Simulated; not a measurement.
# Al₂F (quartet): PBE, r2SCAN, PBE0, B3LYP, wB97M-V, B2PLYP over vertical spin and charge gaps, cc-pVTZ, part 2 of 3

Gaussian basis; cc-pVTZ, all electrons in the functionals, frozen cores in the correlation of double hybrids and RPA. The steps go on from the part before.

**15. PBE0, charge 1, triplet**

in.yaml reads:

```yaml
crystal:
  periodic: [false, false, false]
  atoms:
    - {symbol: Al, position_ang: [0.000000, 0.000000, 2.107800]}
    - {symbol: Al, position_ang: [0.000000, 0.000000, -0.230400]}
    - {symbol: F, position_ang: [0.000000, 0.000000, -1.877400]}
basis:
  gaussian: {orbitals: cc-pVTZ}
total_charge: 1
magnetization: {spin_polarized: true, initial_magnetization: 2}
hamiltonian: {xc: {name: PBE0}}
output: {orbitals: {seedname: orbitals}}
```

Launch:

```sh
> dft run in.yaml --threads 2 --pin off --events-out ev --progress --plain --max-ram 15360MiB --backend cuda --devices 0, --max-vram 18GiB
```

The program printed, shortened:

```text
Functional definition: PBE0
  name "PBE0"
  cite "Adamo & Barone, J. Chem. Phys. 110, 6158 (1999) doi:10.1063/1.478522"
  cite "Perdew, Burke & Ernzerhof, Phys. Rev. Lett. 77, 3865 (1996) doi:10.1103/PhysRevLett.77.3865"
  parent pbe
[...]
716 factors; their error is unknown
[...]
mean field -15895.36632780 eV, -584.1439382803 hartree, gradient 3.4e-5 eV, S^2 2.006365; 0 other end points of the search recorded, 0 dependent functions left out
reference -15895.36635903 eV, -584.1439394281 hartree; 18, 16 occupied and 80, 82 virtual orbitals, 716 factors
Total energy: -15895.36635903 eV, -584.1439394281 hartree
```

It took 1.4 s on 1 × H100 (card shared with other runs) with 2 threads of AMD EPYC 7R13, shared host; peak host memory 0.79 GiB.

From the report: ⟨S²⟩ of the determinant 2.006 (pure triplet: 2.00).

From charge 0, quartet: +7.186 eV.

The fields below are evaluated on a grid from the run's orbitals.

Frontier orbitals at PBE0/cc-pVTZ (alpha spin), with the share of their density that lies nearest to each atom:

```csv
orbital,energy (eV),lies on
HOMO,-11.02,Al1 62 %; Al2 36 %
LUMO,-9.09,Al1 62 %; Al2 37 %
```

ELF in a plane through or near 3 of the atoms.

Ten even steps from '0' (0.00) to '9' (0.95):
```
0000000000000011222211000000
0000000000000344445553200000
0000000000001677777787631000
0000000000002899888999863100
0000000111002899989999975200
0000001232211799999999997400
0000013565421269997447999610
0000025888620018982002699820
0000047988614734962671399830
0000047825626763853784299830
0000047814626563854774299830
0000047988614744962672399830
0000035888520118982112699820
0000013565421369997547999610
0000001232211799999899997400
0000000110002899989999985200
0000000000002899888999863100
0000000000001677777787631000
0000000000000344445553200000
0000000000000011222110000000
```
The map spans 9.4 Å across and 5.2 Å up, centred on the molecule. Atoms in the plane (x, y in Å): Al1 (2.1, 0.0), Al2 (-0.2, 0.0), F3 (-1.9, 0.0).

log10 of the density (e/Å³) in the same plane.

Ten even steps from ' ' (-4.0) to '@' (1.7):
```
                    ....::::::::::::::::::::::......    
                ....::::::------------------::::....    
            ..::::::::------------======------::::....  
          ..::------------====================--::::....
        ..::--------==========================----::....
        ..--==============++++++++++++++++++====----::..
      ..::====++**++++++++++++++++++++++++++++====--::..
      ::--==++**####**++******************++++====--::..
      ::--++**##%%%%****##%%##******##%%%%**++++==--::::
      ::--++**%%@@%%####%%@@%%******%%@@@@##**++====::::
      ::--++**%%@@%%####%%@@%%******%%@@@@##**++====::::
      ::--++**##%%%%****##%%##******##%%%%**++++==--::::
      ::--==++**####**++******************++++====--::..
      ..::====++****++++++++++++++++++++++++++====--::..
        ..--==============++++++++++++++++++====----::..
        ..::----------========================----::....
          ..::------------====================--::::....
            ..::::::::------------======------::::....  
                ......::::------------------::::....    
                    ....::::::::::::::::::::::......    
```
The map spans 9.4 Å across and 5.2 Å up, centred on the molecule. Atoms in the plane (x, y in Å): Al1 (2.1, 0.0), Al2 (-0.2, 0.0), F3 (-1.9, 0.0).

On the surface of density 0.002 e/bohr³ the electrostatic potential runs from 2.61 V near F3 to 8.73 V near Al2.

The spin density lies nearest to Al1 66 %; Al2 31 %.

**16. PBE0, charge 1, quintet**

Changes to in.yaml since step 15:

```diff
@@ -9,3 +9,3 @@
 total_charge: 1
-magnetization: {spin_polarized: true, initial_magnetization: 2}
+magnetization: {spin_polarized: true, initial_magnetization: 4}
 hamiltonian: {xc: {name: PBE0}}
```

Same command.

The program printed, shortened:

```text
Functional definition: PBE0
  name "PBE0"
  cite "Adamo & Barone, J. Chem. Phys. 110, 6158 (1999) doi:10.1063/1.478522"
  cite "Perdew, Burke & Ernzerhof, Phys. Rev. Lett. 77, 3865 (1996) doi:10.1103/PhysRevLett.77.3865"
  parent pbe
[...]
716 factors; their error is unknown
[...]
mean field -15890.90513325 eV, -583.9799924047 hartree, gradient 3.2e-5 eV, S^2 6.000794; 0 other end points of the search recorded, 0 dependent functions left out
reference -15890.90516537 eV, -583.9799935850 hartree; 19, 15 occupied and 79, 83 virtual orbitals, 716 factors
Total energy: -15890.90516537 eV, -583.9799935850 hartree
```

Wall time 1.4 s (1 × H100 (card shared with other runs) with 2 threads of AMD EPYC 7R13, shared host); peak host memory 0.79 GiB.

From the report: ⟨S²⟩ of the determinant 6.001 (pure quintet: 6.00).

From charge 0, quartet: +11.647 eV.

Orbitals, density, ELF and potential are computed afterwards from the orbital file.

Frontier orbitals at PBE0/cc-pVTZ (alpha spin), with the share of their density that lies nearest to each atom:

```csv
orbital,energy (eV),lies on
HOMO,-11.87,Al1 61 %; Al2 38 %
LUMO,-7.37,Al2 48 %; Al1 38 %; F3 14 %
```

ELF in a plane through or near 3 of the atoms.

Ten even steps from ' ' (0.00) to '@' (0.86):
```
                                                        
                          ....::..::::::::....          
                          --====----========--..        
                        ..++****++++****####**==..      
              ......    ..++####******########++--..    
            ..------::....++##%%####**####%%%%##++::    
          ..--******==::....==%%%%**==----**%%%%##==    
          --**@@@@@@**::      ++##++..    ..**@@%%**..  
          ==##@@%%@@##..==%%==::==::::##%%::--@@%%**..  
          ++%%@@::++##::######..--..==%%@@==..%%%%##::  
          ++%%@@::++##::##**##..--..==##%%==..%%%%##::  
          ==##@@@@@@##..==%%==::==::::##%%::--@@%%**..  
          --**@@@@%%**::  ....++**++......::**@@%%**..  
          ..--******==::..::==%%%%**==----**%%%%##==    
            ..------::....++##%%####**####%%%%##++::    
              ......    ..++####******####%%##++--      
                        ..++****++++****####**==..      
                          --====----========--..        
                          ........::::::::..            
                                                        
```
The map spans 9.4 Å across and 5.2 Å up, centred on the molecule. Atoms in the plane (x, y in Å): Al1 (2.1, 0.0), Al2 (-0.2, 0.0), F3 (-1.9, 0.0).

log10 of the density (e/Å³) in the same plane.

Ten even steps from '0' (-4.0) to '9' (1.7):
```
0000000000111222222222111000
0000000011122233333332221100
0000001122223333333333322100
0000012333333444444444332210
0000123333344444444444433210
0000133444444455555554443211
0001244565555555555555543321
0001345677656665555665544321
0002356788667876557886554321
0002356898778986558997554321
0002356898778986558997554321
0002356788667876557886554321
0001345677656665556665544321
0001244566555555555555543321
0000133444444455555554443211
0000022333334444444444433210
0000012333333444444444332210
0000001222223333333333322100
0000000011122233333332221100
0000000000111222222222111000
```
The map spans 9.4 Å across and 5.2 Å up, centred on the molecule. Atoms in the plane (x, y in Å): Al1 (2.1, 0.0), Al2 (-0.2, 0.0), F3 (-1.9, 0.0).

On the surface of density 0.002 e/bohr³ the electrostatic potential runs from 2.91 V near F3 to 7.64 V near Al2.

The spin density lies nearest to Al1 63 %; Al2 34 %.

**17. B3LYP, charge 0, quartet**

Changes to in.yaml since step 16:

```diff
@@ -8,5 +8,3 @@
   gaussian: {orbitals: cc-pVTZ}
-total_charge: 1
-magnetization: {spin_polarized: true, initial_magnetization: 4}
-hamiltonian: {xc: {name: PBE0}}
-output: {orbitals: {seedname: orbitals}}
+magnetization: {spin_polarized: true, initial_magnetization: 3}
+hamiltonian: {xc: {name: B3LYP}}
```

Same command.

The program printed, shortened:

```text
Functional definition: B3LYP
  name "B3LYP"
  cite "Stephens, Devlin, Chabalowski & Frisch, J. Phys. Chem. 98, 11623 (1994) doi:10.1021/j100096a001"
  cite "Becke, Phys. Rev. A 38, 3098 (1988) doi:10.1103/PhysRevA.38.3098"
  cite "Lee, Yang & Parr, Phys. Rev. B 37, 785 (1988) doi:10.1103/PhysRevB.37.785"
  cite "Vosko, Wilk & Nusair, Can. J. Phys. 58, 1200 (1980) doi:10.1139/p80-159"
[...]
716 factors; their error is unknown
[...]
mean field -15912.15657851 eV, -584.7609686133 hartree, gradient 1.6e-5 eV, S^2 3.753001; 0 other end points of the search recorded, 0 dependent functions left out
reference -15912.15677882 eV, -584.7609759743 hartree; 19, 16 occupied and 79, 82 virtual orbitals, 716 factors
Total energy: -15912.15677882 eV, -584.7609759743 hartree
```

It took 1.1 s on 1 × H100 (card shared with other runs) with 2 threads of AMD EPYC 7R13, shared host; peak host memory 0.79 GiB.

From the report: ⟨S²⟩ of the determinant 3.753 (pure quartet: 3.75).

**18. B3LYP, charge 0, doublet**

Changes to in.yaml since step 17:

```diff
@@ -8,3 +8,3 @@
   gaussian: {orbitals: cc-pVTZ}
-magnetization: {spin_polarized: true, initial_magnetization: 3}
+magnetization: {spin_polarized: true, initial_magnetization: 1}
 hamiltonian: {xc: {name: B3LYP}}
```

Same command.

The program printed, shortened:

```text
Functional definition: B3LYP
  name "B3LYP"
  cite "Stephens, Devlin, Chabalowski & Frisch, J. Phys. Chem. 98, 11623 (1994) doi:10.1021/j100096a001"
  cite "Becke, Phys. Rev. A 38, 3098 (1988) doi:10.1103/PhysRevA.38.3098"
  cite "Lee, Yang & Parr, Phys. Rev. B 37, 785 (1988) doi:10.1103/PhysRevB.37.785"
  cite "Vosko, Wilk & Nusair, Can. J. Phys. 58, 1200 (1980) doi:10.1139/p80-159"
[...]
716 factors; their error is unknown
[...]
mean field -15913.05298380 eV, -584.7939108999 hartree, gradient 6.1e-6 eV, S^2 0.755082; 2 other end points of the search recorded, 0 dependent functions left out
reference -15913.05318359 eV, -584.7939182421 hartree; 18, 17 occupied and 80, 81 virtual orbitals, 716 factors
Total energy: -15913.05318359 eV, -584.7939182421 hartree
```

It took 4.4 s on 1 × H100 (card shared with other runs) with 2 threads of AMD EPYC 7R13, shared host; peak host memory 0.79 GiB.

From the report: ⟨S²⟩ of the determinant 0.755 (pure doublet: 0.75).

From charge 0, quartet: -0.896 eV.

**19. B3LYP, charge 0, sextet**

Changes to in.yaml since step 18:

```diff
@@ -8,3 +8,3 @@
   gaussian: {orbitals: cc-pVTZ}
-magnetization: {spin_polarized: true, initial_magnetization: 1}
+magnetization: {spin_polarized: true, initial_magnetization: 5}
 hamiltonian: {xc: {name: B3LYP}}
```

Launched as before.

The program printed, shortened:

```text
Functional definition: B3LYP
  name "B3LYP"
  cite "Stephens, Devlin, Chabalowski & Frisch, J. Phys. Chem. 98, 11623 (1994) doi:10.1021/j100096a001"
  cite "Becke, Phys. Rev. A 38, 3098 (1988) doi:10.1103/PhysRevA.38.3098"
  cite "Lee, Yang & Parr, Phys. Rev. B 37, 785 (1988) doi:10.1103/PhysRevB.37.785"
  cite "Vosko, Wilk & Nusair, Can. J. Phys. 58, 1200 (1980) doi:10.1139/p80-159"
[...]
716 factors; their error is unknown
[...]
mean field -15905.75814841 eV, -584.5258306438 hartree, gradient 1.5e-5 eV, S^2 8.750918; 1 other end points of the search recorded, 0 dependent functions left out
reference -15905.75836047 eV, -584.5258384370 hartree; 20, 15 occupied and 78, 83 virtual orbitals, 716 factors
Total energy: -15905.75836047 eV, -584.5258384370 hartree
```

Run time: 0.99 s. Hardware: 1 × H100 (card shared with other runs) with 2 threads of AMD EPYC 7R13, shared host; peak host memory 0.79 GiB.

From the report: ⟨S²⟩ of the determinant 8.751 (pure sextet: 8.75).

From charge 0, quartet: +6.398 eV.

**20. B3LYP, charge 1, triplet**

Changes to in.yaml since step 19:

```diff
@@ -8,3 +8,4 @@
   gaussian: {orbitals: cc-pVTZ}
-magnetization: {spin_polarized: true, initial_magnetization: 5}
+total_charge: 1
+magnetization: {spin_polarized: true, initial_magnetization: 2}
 hamiltonian: {xc: {name: B3LYP}}
```

The command is unchanged.

The program printed, shortened:

```text
Functional definition: B3LYP
  name "B3LYP"
  cite "Stephens, Devlin, Chabalowski & Frisch, J. Phys. Chem. 98, 11623 (1994) doi:10.1021/j100096a001"
  cite "Becke, Phys. Rev. A 38, 3098 (1988) doi:10.1103/PhysRevA.38.3098"
  cite "Lee, Yang & Parr, Phys. Rev. B 37, 785 (1988) doi:10.1103/PhysRevB.37.785"
  cite "Vosko, Wilk & Nusair, Can. J. Phys. 58, 1200 (1980) doi:10.1139/p80-159"
[...]
716 factors; their error is unknown
[...]
mean field -15905.14617289 eV, -584.5033409585 hartree, gradient 8.3e-5 eV, S^2 2.004276; 1 other end points of the search recorded, 0 dependent functions left out
reference -15905.14637959 eV, -584.5033485544 hartree; 18, 16 occupied and 80, 82 virtual orbitals, 716 factors
Total energy: -15905.14637959 eV, -584.5033485544 hartree
```

It took 1.5 s on 1 × H100 (card shared with other runs) with 2 threads of AMD EPYC 7R13, shared host; peak host memory 0.8 GiB.

From the report: ⟨S²⟩ of the determinant 2.004 (pure triplet: 2.00).

From charge 0, quartet: +7.010 eV.

**21. B3LYP, charge 1, quintet**

Changes to in.yaml since step 20:

```diff
@@ -9,3 +9,3 @@
 total_charge: 1
-magnetization: {spin_polarized: true, initial_magnetization: 2}
+magnetization: {spin_polarized: true, initial_magnetization: 4}
 hamiltonian: {xc: {name: B3LYP}}
```

Launched as before.

The program printed, shortened:

```text
Functional definition: B3LYP
  name "B3LYP"
  cite "Stephens, Devlin, Chabalowski & Frisch, J. Phys. Chem. 98, 11623 (1994) doi:10.1021/j100096a001"
  cite "Becke, Phys. Rev. A 38, 3098 (1988) doi:10.1103/PhysRevA.38.3098"
  cite "Lee, Yang & Parr, Phys. Rev. B 37, 785 (1988) doi:10.1103/PhysRevB.37.785"
  cite "Vosko, Wilk & Nusair, Can. J. Phys. 58, 1200 (1980) doi:10.1139/p80-159"
[...]
716 factors; their error is unknown
[...]
mean field -15900.33391316 eV, -584.3264936751 hartree, gradient 1.0e-5 eV, S^2 6.001029; 0 other end points of the search recorded, 0 dependent functions left out
reference -15900.33412236 eV, -584.3265013633 hartree; 19, 15 occupied and 79, 83 virtual orbitals, 716 factors
Total energy: -15900.33412236 eV, -584.3265013633 hartree
```

Run time: 1.7 s. Hardware: 1 × H100 (card shared with other runs) with 2 threads of AMD EPYC 7R13, shared host; peak host memory 0.79 GiB.

From the report: ⟨S²⟩ of the determinant 6.001 (pure quintet: 6.00).

From charge 0, quartet: +11.823 eV.

**22. wB97M-V, charge 0, quartet**

Changes to in.yaml since step 21:

```diff
@@ -8,4 +8,4 @@
   gaussian: {orbitals: cc-pVTZ}
-total_charge: 1
-magnetization: {spin_polarized: true, initial_magnetization: 4}
-hamiltonian: {xc: {name: B3LYP}}
+magnetization: {spin_polarized: true, initial_magnetization: 3}
+hamiltonian: {xc: {name: wB97M-V}}
+output: {orbitals: {seedname: orbitals}}
```

Same command.

The program printed, shortened:

```text
Functional definition: wB97M-V
  name "wB97M-V"
  cite "Mardirossian & Head-Gordon, J. Chem. Phys. 144, 214110 (2016) doi:10.1063/1.4952647"
  cite "Becke, J. Chem. Phys. 107, 8554 (1997) doi:10.1063/1.475007"
  cite "Vydrov & Van Voorhis, J. Chem. Phys. 133, 244103 (2010) doi:10.1063/1.3521275"
  # Of w^i u^j: cxij and so on, Table III.
[...]
  gx(w, u) = 1 - cx + cx01*u + cx10*w
[...]
      + integral(e_c_pw_mod_opposite_spin*gos(b97_w_opposite, b97_u_opposite)) + vv10(b, c)
692 factors; their error is unknown
153 factors; integrals over basis functions are off by at most 6.8e-5 eV
[...]
mean field -15909.48718793 eV, -584.6628703188 hartree, gradient 8.7e-5 eV, S^2 3.753316; 0 other end points of the search recorded, 0 dependent functions left out
reference -15909.48722494 eV, -584.6628716789 hartree; 19, 16 occupied and 79, 82 virtual orbitals, 692 factors
Total energy: -15909.48722494 eV, -584.6628716789 hartree
```

Run time: 1.8 s. Hardware: 1 × H100 (card shared with other runs) with 2 threads of AMD EPYC 7R13, shared host; peak host memory 0.88 GiB.

From the report: ⟨S²⟩ of the determinant 3.753 (pure quartet: 3.75).

**23. wB97M-V, charge 0, doublet**

Changes to in.yaml since step 22:

```diff
@@ -8,3 +8,3 @@
   gaussian: {orbitals: cc-pVTZ}
-magnetization: {spin_polarized: true, initial_magnetization: 3}
+magnetization: {spin_polarized: true, initial_magnetization: 1}
 hamiltonian: {xc: {name: wB97M-V}}
```

Launched as before.

The program printed, shortened:

```text
Functional definition: wB97M-V
  name "wB97M-V"
  cite "Mardirossian & Head-Gordon, J. Chem. Phys. 144, 214110 (2016) doi:10.1063/1.4952647"
  cite "Becke, J. Chem. Phys. 107, 8554 (1997) doi:10.1063/1.475007"
  cite "Vydrov & Van Voorhis, J. Chem. Phys. 133, 244103 (2010) doi:10.1063/1.3521275"
  # Of w^i u^j: cxij and so on, Table III.
[...]
  gx(w, u) = 1 - cx + cx01*u + cx10*w
[...]
      + integral(e_c_pw_mod_opposite_spin*gos(b97_w_opposite, b97_u_opposite)) + vv10(b, c)
692 factors; their error is unknown
153 factors; integrals over basis functions are off by at most 6.8e-5 eV
[...]
mean field -15910.47518363 eV, -584.6991784909 hartree, gradient 3.8e-5 eV, S^2 0.751055; 1 other end points of the search recorded, 0 dependent functions left out
reference -15910.47522249 eV, -584.6991799190 hartree; 18, 17 occupied and 80, 81 virtual orbitals, 692 factors
Total energy: -15910.47522249 eV, -584.6991799190 hartree
```

Wall time 5.5 s (1 × H100 (card shared with other runs) with 2 threads of AMD EPYC 7R13, shared host); peak host memory 0.87 GiB.

From the report: ⟨S²⟩ of the determinant 0.751 (pure doublet: 0.75).

From charge 0, quartet: -0.988 eV.

**24. wB97M-V, charge 0, sextet**

Changes to in.yaml since step 23:

```diff
@@ -8,3 +8,3 @@
   gaussian: {orbitals: cc-pVTZ}
-magnetization: {spin_polarized: true, initial_magnetization: 1}
+magnetization: {spin_polarized: true, initial_magnetization: 5}
 hamiltonian: {xc: {name: wB97M-V}}
```

The command is unchanged.

The program printed, shortened:

```text
Functional definition: wB97M-V
  name "wB97M-V"
  cite "Mardirossian & Head-Gordon, J. Chem. Phys. 144, 214110 (2016) doi:10.1063/1.4952647"
  cite "Becke, J. Chem. Phys. 107, 8554 (1997) doi:10.1063/1.475007"
  cite "Vydrov & Van Voorhis, J. Chem. Phys. 133, 244103 (2010) doi:10.1063/1.3521275"
  # Of w^i u^j: cxij and so on, Table III.
[...]
  gx(w, u) = 1 - cx + cx01*u + cx10*w
[...]
      + integral(e_c_pw_mod_opposite_spin*gos(b97_w_opposite, b97_u_opposite)) + vv10(b, c)
692 factors; their error is unknown
153 factors; integrals over basis functions are off by at most 6.8e-5 eV
[...]
mean field -15902.94822569 eV, -584.4225678887 hartree, gradient 3.2e-5 eV, S^2 8.750742; 1 other end points of the search recorded, 0 dependent functions left out
reference -15902.94826496 eV, -584.4225693317 hartree; 20, 15 occupied and 78, 83 virtual orbitals, 692 factors
Total energy: -15902.94826496 eV, -584.4225693317 hartree
```

It took 1.7 s on 1 × H100 (card shared with other runs) with 2 threads of AMD EPYC 7R13, shared host; peak host memory 0.88 GiB.

From the report: ⟨S²⟩ of the determinant 8.751 (pure sextet: 8.75).

From charge 0, quartet: +6.539 eV.

**25. wB97M-V, charge 1, triplet**

Changes to in.yaml since step 24:

```diff
@@ -8,3 +8,4 @@
   gaussian: {orbitals: cc-pVTZ}
-magnetization: {spin_polarized: true, initial_magnetization: 5}
+total_charge: 1
+magnetization: {spin_polarized: true, initial_magnetization: 2}
 hamiltonian: {xc: {name: wB97M-V}}
```

Launched as before.

The program printed, shortened:

```text
Functional definition: wB97M-V
  name "wB97M-V"
  cite "Mardirossian & Head-Gordon, J. Chem. Phys. 144, 214110 (2016) doi:10.1063/1.4952647"
  cite "Becke, J. Chem. Phys. 107, 8554 (1997) doi:10.1063/1.475007"
  cite "Vydrov & Van Voorhis, J. Chem. Phys. 133, 244103 (2010) doi:10.1063/1.3521275"
  # Of w^i u^j: cxij and so on, Table III.
[...]
  gx(w, u) = 1 - cx + cx01*u + cx10*w
[...]
      + integral(e_c_pw_mod_opposite_spin*gos(b97_w_opposite, b97_u_opposite)) + vv10(b, c)
692 factors; their error is unknown
153 factors; integrals over basis functions are off by at most 6.8e-5 eV
[...]
mean field -15902.59923313 eV, -584.4097426487 hartree, gradient 4.2e-5 eV, S^2 2.002994; 0 other end points of the search recorded, 0 dependent functions left out
reference -15902.59927491 eV, -584.4097441840 hartree; 18, 16 occupied and 80, 82 virtual orbitals, 692 factors
Total energy: -15902.59927491 eV, -584.4097441840 hartree
```

Run time: 2.1 s. Hardware: 1 × H100 (card shared with other runs) with 2 threads of AMD EPYC 7R13, shared host; peak host memory 0.88 GiB.

From the report: ⟨S²⟩ of the determinant 2.003 (pure triplet: 2.00).

From charge 0, quartet: +6.888 eV.

**26. wB97M-V, charge 1, quintet**

Changes to in.yaml since step 25:

```diff
@@ -9,3 +9,3 @@
 total_charge: 1
-magnetization: {spin_polarized: true, initial_magnetization: 2}
+magnetization: {spin_polarized: true, initial_magnetization: 4}
 hamiltonian: {xc: {name: wB97M-V}}
```

The command is unchanged.

The program printed, shortened:

```text
Functional definition: wB97M-V
  name "wB97M-V"
  cite "Mardirossian & Head-Gordon, J. Chem. Phys. 144, 214110 (2016) doi:10.1063/1.4952647"
  cite "Becke, J. Chem. Phys. 107, 8554 (1997) doi:10.1063/1.475007"
  cite "Vydrov & Van Voorhis, J. Chem. Phys. 133, 244103 (2010) doi:10.1063/1.3521275"
  # Of w^i u^j: cxij and so on, Table III.
[...]
  gx(w, u) = 1 - cx + cx01*u + cx10*w
[...]
      + integral(e_c_pw_mod_opposite_spin*gos(b97_w_opposite, b97_u_opposite)) + vv10(b, c)
692 factors; their error is unknown
153 factors; integrals over basis functions are off by at most 6.8e-5 eV
[...]
mean field -15897.57890671 eV, -584.2252490556 hartree, gradient 3.3e-5 eV, S^2 6.001214; 0 other end points of the search recorded, 0 dependent functions left out
reference -15897.57894794 eV, -584.2252505708 hartree; 19, 15 occupied and 79, 83 virtual orbitals, 692 factors
Total energy: -15897.57894794 eV, -584.2252505708 hartree
```

Wall time 2.6 s (1 × H100 (card shared with other runs) with 2 threads of AMD EPYC 7R13, shared host); peak host memory 0.87 GiB.

From the report: ⟨S²⟩ of the determinant 6.001 (pure quintet: 6.00).

From charge 0, quartet: +11.908 eV.

(Part 2 of 3 ends here.)
